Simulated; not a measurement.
**AlNi, first-principles data**

AlNi (CsCl type, space group No. 221), a = b = c = 2.8624 Å, α = β = γ = 90.00°.

Space group Pm-3m (No. 221), CsCl type; conventional cell a = b = c = 2.8624 Å, α = β = γ = 90.00°.

Method: PBEsol (plane waves, PAW). Geometry: relaxed at this level of theory. Other levels are named where they apply.

Cell and energy:

```json
{
  "volume_per_atom": "11.73 Å³",
  "density": "6.07 g/cm³",
  "Formation energy from the elements (no fitted shifts)": "-0.67 eV/atom"
}
```

Electronic structure:

```json
{
  "electronic_character": "metallic (no gap)",
  "Density of states at the Fermi level": "0.41 states/eV per atom (mean over ±0.08 eV)"
}
```

Magnetism:

```json
{
 "magnetic_order": "non-magnetic (starting moments vanished)"
}
```

Mechanics:

```json
{
 "Bulk modulus (Birch–Murnaghan fit)": "173 GPa",
 "Pressure derivative B′": "4.3",
 "Elastic constants (relaxed ions, GPa)": "C11 = 224, C12 = 147, C44 = 128",
 "mechanical_stability": "stable (all eigenvalues of C positive)",
 "hill_bulk_and_shear_moduli": "173 and 79.2 GPa",
 "Young's modulus": "206 GPa",
 "Poisson's ratio": "0.30",
 "debye_temperature_from_the_elastic_constants": "529 K"
}
```

Measured values beside these (the calculation is for a static lattice, so differences also hold thermal and zero-point effects unless the basis says static lattice):

```tsv
quantity	measured	PBEsol	basis and source
a (Å)	2.882	2.862	static lattice; 0 K; as given in H. Levämäki, M. P. J. Punkkinen, K. Kokko et al., Physical Review B (2014), arXiv:1402.3671
B₀ (GPa)	156	173	room temperature; as given in arXiv:1910.09660
ΔH_f (eV/atom)	-0.64	-0.67	room temperature; 298 K; as given in Amanda Wang, Ryan Kingsbury, Matthew McDermott et al., Scientific Reports (2021), doi:10.1038/s41598-021-94550-5
```

The cell was relaxed with PBEsol under the symmetry of its start. The workflow began spin-polarised and lost its moments. As this level gives no gap, shear constants depend on the k-mesh and smearing (Fermi–Dirac, 0.1 eV here). The references are the lowest solids computed at this level, not always the standard phases.

Potentials: the later of the program's two PAW sets.
